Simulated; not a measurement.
**SiC, first-principles data**

SiC:
```yaml
crystal:
  lattice:
    - [3.07804, 0.00000, 0.00000]
    - [-1.53902, 2.66566, 0.00000]
    - [0.00000, 0.00000, 10.07606]
  atoms:
    - { symbol: Si, position: [0.00000, 0.00000, 0.00032] }
    - { symbol: Si, position: [0.00000, 0.00000, 0.50032] }
    - { symbol: Si, position: [0.66667, 0.33333, 0.75024] }
    - { symbol: Si, position: [0.33333, 0.66667, 0.25024] }
    - { symbol: C, position: [0.00000, 0.00000, 0.81286] }
    - { symbol: C, position: [0.00000, 0.00000, 0.31286] }
    - { symbol: C, position: [0.66667, 0.33333, 0.56221] }
    - { symbol: C, position: [0.33333, 0.66667, 0.06221] }
```

Space group P6_3mc (No. 186), 4H polytype; conventional cell a = b = 3.078 Å, c = 10.076 Å, α = β = 90.00°, γ = 120.00°.

Method: DFT-PBEsol with PAW potentials. Structure relaxed to zero pressure with the same functional. Other levels are named where they apply.

### Cell and energy

* **Volume per atom**: 10.33 Å³
* **Density**: 3.22 g/cm³
* **Formation energy from the elements (no fitted shifts)**: -0.26 eV/atom

### Electronic structure

- Band gap = 2.12 eV (indirect)
- Valence-band maximum = at Γ
- Conduction-band minimum = at M (3 equivalent valleys)
- Smallest direct gap on the standard path = 3.24 eV
- Electron effective mass = 0.28, 0.31, 0.56 mₑ (principal values)
- Hole effective mass, band 1 of 2 at the edge = 3.7 along x, 1.6 along z (mₑ)
- Hole effective mass, band 2 of 2 at the edge = 0.31 along x, 1.6 along z (mₑ)
- HSE06 gap on the PBEsol cell = 3.14 eV

### Mechanics

* **Bulk modulus (Birch–Murnaghan fit)**: 222 GPa
* **Pressure derivative B′**: 3.9
* **Elastic constants (relaxed ions, GPa)**: C11 = 496, C12 = 114, C13 = 58.4, C33 = 545, C44 = 157
* **Mechanical stability**: stable (all eigenvalues of C positive)
* **Hill bulk and shear moduli**: 222 and 186 GPa
* **Young's modulus**: 436 GPa
* **Poisson's ratio**: 0.17
* **Debye temperature from the elastic constants**: 1140 K
* **Piezoelectric stress constants (proper, relaxed ions, C/m²)**: e15 = e24 = 0.05, e31 = e32 = 0.11, e33 = -0.26

### Dielectric response

Electronic dielectric constant ε∞ (DFPT): 7.09 (xx = yy), 7.40 (zz)
Born charges (a third of the trace): Si +2.68 to +2.78, C -2.73 e
Largest static χ(2) component: 23 pm/V

Measured values beside these (the calculation is for a static lattice, so differences also hold thermal and zero-point effects unless the basis says static lattice):

| quantity | measured | PBEsol | basis and source |
|---|---|---|---|
| gap (eV) | 3.26 | 2.12; HSE06 3.14 | temperature not stated; as given in Daiki Deguchi, Kazunori Sato, Hiori Kino et al., Japanese Journal of Applied Physics (2016), arXiv:1512.06930 |

The cell was relaxed with PBEsol under the symmetry of its start. Signs of piezoelectric constants follow the polarity of the cell as given. The references are the lowest solids computed at this level, not always the standard phases.

Potentials: the later of the program's two PAW sets.
